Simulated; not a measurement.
# AlH₃ (singlet): wB97M-V, B2PLYP, RKS PBE0 over a scan of the distance Al1–H3, aug-cc-pVDZ, part 2 of 3

Gaussian basis; aug-cc-pVDZ, all electrons in the functionals, frozen cores in the correlation of double hybrids and RPA.

## (11) wB97M-V, 4.234 Å

File in.yaml:

```yaml
crystal:
  periodic: [false, false, false]
  atoms:
    - {symbol: Al, position_ang: [0.045208, -0.076613, 0.000157]}
    - {symbol: H, position_ang: [1.630984, -0.061562, 0.000074]}
    - {symbol: H, position_ang: [-2.106498, 3.569873, -0.007292]}
    - {symbol: H, position_ang: [-0.734645, -1.457458, 0.003030]}
basis:
  gaussian: {orbitals: aug-cc-pVDZ}
magnetization: {spin_polarized: true, initial_magnetization: 0}
hamiltonian: {xc: {name: wB97M-V}}
output: {orbitals: {seedname: orbitals}}
```

Command:

```bash
dft run in.yaml --threads 1 --pin off --events-out ev --progress --plain --max-ram 4096MiB --backend cpu
```

The log of the run, cut to the lines that bear on the results:

```text
Functional definition: wB97M-V
  name "wB97M-V"
  cite "Mardirossian & Head-Gordon, J. Chem. Phys. 144, 214110 (2016) doi:10.1063/1.4952647"
  cite "Becke, J. Chem. Phys. 107, 8554 (1997) doi:10.1063/1.475007"
  cite "Vydrov & Van Voorhis, J. Chem. Phys. 133, 244103 (2010) doi:10.1063/1.3521275"
  # Of w^i u^j: cxij and so on, Table III.
[...]
  gx(w, u) = 1 - cx + cx01*u + cx10*w
[...]
      + integral(e_c_pw_mod_opposite_spin*gos(b97_w_opposite, b97_u_opposite)) + vv10(b, c)
533 factors; their error is unknown
247 factors; integrals over basis functions are off by at most 5.3e-5 eV
[...]
mean field -6640.08262067 eV, -244.0185355001 hartree, gradient 1.8e-5 eV, S^2 0.978246; 3 other end points of the search recorded, 0 dependent functions left out
reference -6640.08270332 eV, -244.0185385374 hartree; 8, 8 occupied and 46, 46 virtual orbitals, 533 factors
Total energy: -6640.08270332 eV, -244.0185385374 hartree
```

It took 13 s on 1 thread of AMD EPYC 7R13, shared host.

From the report: ⟨S²⟩ of the determinant 0.978 (pure singlet: 0.00). The determinant is far from a pure spin state, so its energy mixes those of several spin states (harmless only where they are near-degenerate, as at dissociation).

From 1.586 Å: +3.818 eV.

## (12) wB97M-V, 5.462 Å

File in.yaml:

```yaml
crystal:
  periodic: [false, false, false]
  atoms:
    - {symbol: Al, position_ang: [0.066171, -0.112140, 0.000229]}
    - {symbol: H, position_ang: [1.651947, -0.097089, 0.000146]}
    - {symbol: H, position_ang: [-2.709601, 4.591948, -0.009380]}
    - {symbol: H, position_ang: [-0.713682, -1.492985, 0.003102]}
basis:
  gaussian: {orbitals: aug-cc-pVDZ}
magnetization: {spin_polarized: true, initial_magnetization: 0}
hamiltonian: {xc: {name: wB97M-V}}
output: {orbitals: {seedname: orbitals}}
```

Launched as before.

The log of the run, cut to the lines that bear on the results:

```text
Functional definition: wB97M-V
  name "wB97M-V"
  cite "Mardirossian & Head-Gordon, J. Chem. Phys. 144, 214110 (2016) doi:10.1063/1.4952647"
  cite "Becke, J. Chem. Phys. 107, 8554 (1997) doi:10.1063/1.475007"
  cite "Vydrov & Van Voorhis, J. Chem. Phys. 133, 244103 (2010) doi:10.1063/1.3521275"
  # Of w^i u^j: cxij and so on, Table III.
[...]
  gx(w, u) = 1 - cx + cx01*u + cx10*w
[...]
      + integral(e_c_pw_mod_opposite_spin*gos(b97_w_opposite, b97_u_opposite)) + vv10(b, c)
533 factors; their error is unknown
247 factors; integrals over basis functions are off by at most 6.7e-5 eV
[...]
mean field -6640.07287394 eV, -244.0181773141 hartree, gradient 1.4e-5 eV, S^2 1.000039; 3 other end points of the search recorded, 0 dependent functions left out
reference -6640.07296373 eV, -244.0181806141 hartree; 8, 8 occupied and 46, 46 virtual orbitals, 533 factors
Total energy: -6640.07296373 eV, -244.0181806141 hartree
```

It took 15 s on 1 thread of AMD EPYC 7R13, shared host.

From the report: ⟨S²⟩ of the determinant 1.000 (pure singlet: 0.00). The determinant is far from a pure spin state, so its energy mixes those of several spin states (harmless only where they are near-degenerate, as at dissociation).

From 1.586 Å: +3.827 eV.

## (13) B2PLYP, 1.280 Å

File in.yaml:

```yaml
crystal:
  periodic: [false, false, false]
  atoms:
    - {symbol: Al, position_ang: [-0.005221, 0.008848, -0.000018]}
    - {symbol: H, position_ang: [1.580555, 0.023899, -0.000101]}
    - {symbol: H, position_ang: [-0.655713, 1.111235, -0.002270]}
    - {symbol: H, position_ang: [-0.785074, -1.371997, 0.002855]}
basis:
  gaussian: {orbitals: aug-cc-pVDZ}
hamiltonian: {xc: {name: B2PLYP}}
correlation: {electrons: outside_noble_gas}
```

The command is unchanged.

The log of the run, cut to the lines that bear on the results:

```text
Functional definition: B2PLYP
  name "B2PLYP"
  cite "Grimme, J. Chem. Phys. 124, 034108 (2006) doi:10.1063/1.2148954"
  cite "Becke, Phys. Rev. A 38, 3098 (1988) doi:10.1103/PhysRevA.38.3098"
  cite "Lee, Yang & Parr, Phys. Rev. B 37, 785 (1988) doi:10.1103/PhysRevB.37.785"
[...]
522 factors; integrals over basis functions are off by at most 6.4e-4 eV
[...]
mean field -6639.66169339 eV, -244.0030667078 hartree, gradient 3.3e-6 eV, S^2 0.000000; 0 other end points of the search recorded, 0 dependent functions left out
5 core orbitals not correlated: weight in the atoms' cores, before any rotation towards them, 1.000 or more for the frozen orbitals, at most 0.000 for the correlated occupied ones
reference -6639.66183566 eV, -244.0030719362 hartree; 3, 3 occupied and 46, 46 virtual orbitals, 522 factors
second order -2.72067914 eV of doubles, -0.00000000 eV of singles
Total energy: -6640.39641903 eV, -244.0300673771 hartree
```

Run time: 1.4 s. Hardware: 1 thread of AMD EPYC 7R13, shared host.

## (14) B2PLYP, 1.437 Å

File in.yaml:

```yaml
crystal:
  periodic: [false, false, false]
  atoms:
    - {symbol: Al, position_ang: [-0.002541, 0.004306, -0.000009]}
    - {symbol: H, position_ang: [1.583235, 0.019357, -0.000092]}
    - {symbol: H, position_ang: [-0.732820, 1.241907, -0.002537]}
    - {symbol: H, position_ang: [-0.782395, -1.376538, 0.002864]}
basis:
  gaussian: {orbitals: aug-cc-pVDZ}
hamiltonian: {xc: {name: B2PLYP}}
correlation: {electrons: outside_noble_gas}
```

Launched as before.

The log of the run, cut to the lines that bear on the results:

```text
Functional definition: B2PLYP
  name "B2PLYP"
  cite "Grimme, J. Chem. Phys. 124, 034108 (2006) doi:10.1063/1.2148954"
  cite "Becke, Phys. Rev. A 38, 3098 (1988) doi:10.1103/PhysRevA.38.3098"
  cite "Lee, Yang & Parr, Phys. Rev. B 37, 785 (1988) doi:10.1103/PhysRevB.37.785"
[...]
522 factors; integrals over basis functions are off by at most 6.2e-4 eV
[...]
mean field -6640.43893387 eV, -244.0316297687 hartree, gradient 3.5e-6 eV, S^2 0.000000; 0 other end points of the search recorded, 0 dependent functions left out
5 core orbitals not correlated: weight in the atoms' cores, before any rotation towards them, 1.000 or more for the frozen orbitals, at most 0.000 for the correlated occupied ones
reference -6640.43907774 eV, -244.0316350556 hartree; 3, 3 occupied and 46, 46 virtual orbitals, 522 factors
second order -2.71864051 eV of doubles, -0.00000000 eV of singles
Total energy: -6641.17311068 eV, -244.0586102685 hartree
```

Wall time 1.1 s (1 thread of AMD EPYC 7R13, shared host).

## (15) B2PLYP, 1.586 Å

File in.yaml:

```yaml
crystal:
  periodic: [false, false, false]
  atoms:
    - {symbol: Al, position_ang: [0.000000, 0.000000, 0.000000]}
    - {symbol: H, position_ang: [1.585776, 0.015051, -0.000083]}
    - {symbol: H, position_ang: [-0.805923, 1.365794, -0.002790]}
    - {symbol: H, position_ang: [-0.779853, -1.380845, 0.002873]}
basis:
  gaussian: {orbitals: aug-cc-pVDZ}
hamiltonian: {xc: {name: B2PLYP}}
correlation: {electrons: outside_noble_gas}
```

Launched as before.

The log of the run, cut to the lines that bear on the results:

```text
Functional definition: B2PLYP
  name "B2PLYP"
  cite "Grimme, J. Chem. Phys. 124, 034108 (2006) doi:10.1063/1.2148954"
  cite "Becke, Phys. Rev. A 38, 3098 (1988) doi:10.1103/PhysRevA.38.3098"
  cite "Lee, Yang & Parr, Phys. Rev. B 37, 785 (1988) doi:10.1103/PhysRevB.37.785"
[...]
522 factors; integrals over basis functions are off by at most 5.6e-4 eV
[...]
mean field -6640.61647626 eV, -244.0381543312 hartree, gradient 1.6e-6 eV, S^2 0.000000; 0 other end points of the search recorded, 0 dependent functions left out
5 core orbitals not correlated: weight in the atoms' cores, before any rotation towards them, 1.000 or more for the frozen orbitals, at most 0.000 for the correlated occupied ones
reference -6640.61661872 eV, -244.0381595662 hartree; 3, 3 occupied and 46, 46 virtual orbitals, 522 factors
second order -2.72965177 eV of doubles, -0.00000000 eV of singles
Total energy: -6641.35362469 eV, -244.0652440363 hartree
```

It took 1.3 s on 1 thread of AMD EPYC 7R13, shared host.

## (16) B2PLYP, 1.725 Å

File in.yaml:

```yaml
crystal:
  periodic: [false, false, false]
  atoms:
    - {symbol: Al, position_ang: [0.002376, -0.004026, 0.000008]}
    - {symbol: H, position_ang: [1.588151, 0.011026, -0.000075]}
    - {symbol: H, position_ang: [-0.874265, 1.481611, -0.003027]}
    - {symbol: H, position_ang: [-0.777477, -1.384871, 0.002881]}
basis:
  gaussian: {orbitals: aug-cc-pVDZ}
hamiltonian: {xc: {name: B2PLYP}}
correlation: {electrons: outside_noble_gas}
```

Same command.

The log of the run, cut to the lines that bear on the results:

```text
Functional definition: B2PLYP
  name "B2PLYP"
  cite "Grimme, J. Chem. Phys. 124, 034108 (2006) doi:10.1063/1.2148954"
  cite "Becke, Phys. Rev. A 38, 3098 (1988) doi:10.1103/PhysRevA.38.3098"
  cite "Lee, Yang & Parr, Phys. Rev. B 37, 785 (1988) doi:10.1103/PhysRevB.37.785"
[...]
522 factors; integrals over basis functions are off by at most 4.9e-4 eV
[...]
mean field -6640.50214496 eV, -244.0339527331 hartree, gradient 4.1e-6 eV, S^2 0.000000; 0 other end points of the search recorded, 0 dependent functions left out
5 core orbitals not correlated: weight in the atoms' cores, before any rotation towards them, 1.000 or more for the frozen orbitals, at most 0.000 for the correlated occupied ones
reference -6640.50228995 eV, -244.0339580615 hartree; 3, 3 occupied and 46, 46 virtual orbitals, 522 factors
second order -2.74988356 eV of doubles, -0.00000000 eV of singles
Total energy: -6641.24475851 eV, -244.0612432779 hartree
```

It took 0.92 s on 1 thread of AMD EPYC 7R13, shared host.

From 1.586 Å: +0.109 eV.

## (17) B2PLYP, 1.891 Å

File in.yaml:

```yaml
crystal:
  periodic: [false, false, false]
  atoms:
    - {symbol: Al, position_ang: [0.005209, -0.008828, 0.000018]}
    - {symbol: H, position_ang: [1.590985, 0.006223, -0.000065]}
    - {symbol: H, position_ang: [-0.955791, 1.619775, -0.003309]}
    - {symbol: H, position_ang: [-0.774643, -1.389673, 0.002891]}
basis:
  gaussian: {orbitals: aug-cc-pVDZ}
hamiltonian: {xc: {name: B2PLYP}}
correlation: {electrons: outside_noble_gas}
```

Launched as before.

The log of the run, cut to the lines that bear on the results:

```text
Functional definition: B2PLYP
  name "B2PLYP"
  cite "Grimme, J. Chem. Phys. 124, 034108 (2006) doi:10.1063/1.2148954"
  cite "Becke, Phys. Rev. A 38, 3098 (1988) doi:10.1103/PhysRevA.38.3098"
  cite "Lee, Yang & Parr, Phys. Rev. B 37, 785 (1988) doi:10.1103/PhysRevB.37.785"
[...]
522 factors; integrals over basis functions are off by at most 5.0e-4 eV
[...]
mean field -6640.17145322 eV, -244.0218000361 hartree, gradient 5.8e-6 eV, S^2 0.000000; 0 other end points of the search recorded, 0 dependent functions left out
5 core orbitals not correlated: weight in the atoms' cores, before any rotation towards them, 1.000 or more for the frozen orbitals, at most 0.000 for the correlated occupied ones
reference -6640.17160382 eV, -244.0218055705 hartree; 3, 3 occupied and 46, 46 virtual orbitals, 522 factors
second order -2.78555211 eV of doubles, -0.00000000 eV of singles
Total energy: -6640.92370289 eV, -244.0494447015 hartree
```

Wall time 0.91 s (1 thread of AMD EPYC 7R13, shared host).

From 1.586 Å: +0.430 eV.

## (18) B2PLYP, 2.185 Å

File in.yaml:

```yaml
crystal:
  periodic: [false, false, false]
  atoms:
    - {symbol: Al, position_ang: [0.010228, -0.017334, 0.000035]}
    - {symbol: H, position_ang: [1.596004, -0.002283, -0.000048]}
    - {symbol: H, position_ang: [-1.100182, 1.864473, -0.003809]}
    - {symbol: H, position_ang: [-0.769625, -1.398179, 0.002908]}
basis:
  gaussian: {orbitals: aug-cc-pVDZ}
hamiltonian: {xc: {name: B2PLYP}}
correlation: {electrons: outside_noble_gas}
```

Launched as before.

The log of the run, cut to the lines that bear on the results:

```text
Functional definition: B2PLYP
  name "B2PLYP"
  cite "Grimme, J. Chem. Phys. 124, 034108 (2006) doi:10.1063/1.2148954"
  cite "Becke, Phys. Rev. A 38, 3098 (1988) doi:10.1103/PhysRevA.38.3098"
  cite "Lee, Yang & Parr, Phys. Rev. B 37, 785 (1988) doi:10.1103/PhysRevB.37.785"
[...]
522 factors; integrals over basis functions are off by at most 6.0e-4 eV
[...]
mean field -6639.37201144 eV, -243.9924210924 hartree, gradient 8.6e-7 eV, S^2 0.000000; 0 other end points of the search recorded, 0 dependent functions left out
5 core orbitals not correlated: weight in the atoms' cores, before any rotation towards them, 1.000 or more for the frozen orbitals, at most 0.000 for the correlated occupied ones
reference -6639.37216664 eV, -243.9924267959 hartree; 3, 3 occupied and 46, 46 virtual orbitals, 522 factors
second order -2.87893577 eV of doubles, -0.00000000 eV of singles
Total energy: -6640.14947930 eV, -244.0209925091 hartree
```

Run time: 1.1 s. Hardware: 1 thread of AMD EPYC 7R13, shared host.

From 1.586 Å: +1.204 eV.

## (19) B2PLYP, 2.544 Å

File in.yaml:

```yaml
crystal:
  periodic: [false, false, false]
  atoms:
    - {symbol: Al, position_ang: [0.016357, -0.027720, 0.000057]}
    - {symbol: H, position_ang: [1.602133, -0.012669, -0.000026]}
    - {symbol: H, position_ang: [-1.276496, 2.163272, -0.004419]}
    - {symbol: H, position_ang: [-0.763496, -1.408565, 0.002930]}
basis:
  gaussian: {orbitals: aug-cc-pVDZ}
magnetization: {spin_polarized: true, initial_magnetization: 0}
hamiltonian: {xc: {name: B2PLYP}}
correlation: {electrons: outside_noble_gas}
```

Launched as before.

The log of the run, cut to the lines that bear on the results:

```text
Functional definition: B2PLYP
  name "B2PLYP"
  cite "Grimme, J. Chem. Phys. 124, 034108 (2006) doi:10.1063/1.2148954"
  cite "Becke, Phys. Rev. A 38, 3098 (1988) doi:10.1103/PhysRevA.38.3098"
  cite "Lee, Yang & Parr, Phys. Rev. B 37, 785 (1988) doi:10.1103/PhysRevB.37.785"
[...]
522 factors; integrals over basis functions are off by at most 5.1e-4 eV
[...]
mean field -6638.35957716 eV, -243.9552148189 hartree, gradient 2.2e-6 eV, S^2 0.057468; 3 other end points of the search recorded, 0 dependent functions left out
5 core orbitals not correlated: weight in the atoms' cores, before any rotation towards them, 1.000 or more for the frozen orbitals, at most 0.000 for the correlated occupied ones
reference -6638.35973455 eV, -243.9552206030 hartree; 3, 3 occupied and 46, 46 virtual orbitals, 522 factors
second order -2.95430739 eV of doubles, -0.00000000 eV of singles
Total energy: -6639.15739755 eV, -243.9845341774 hartree
```

Run time: 4 s. Hardware: 1 thread of AMD EPYC 7R13, shared host.

From the report: ⟨S²⟩ of the determinant 0.057 (pure singlet: 0.00).

From 1.586 Å: +2.196 eV.

[end of part 2 of 3]
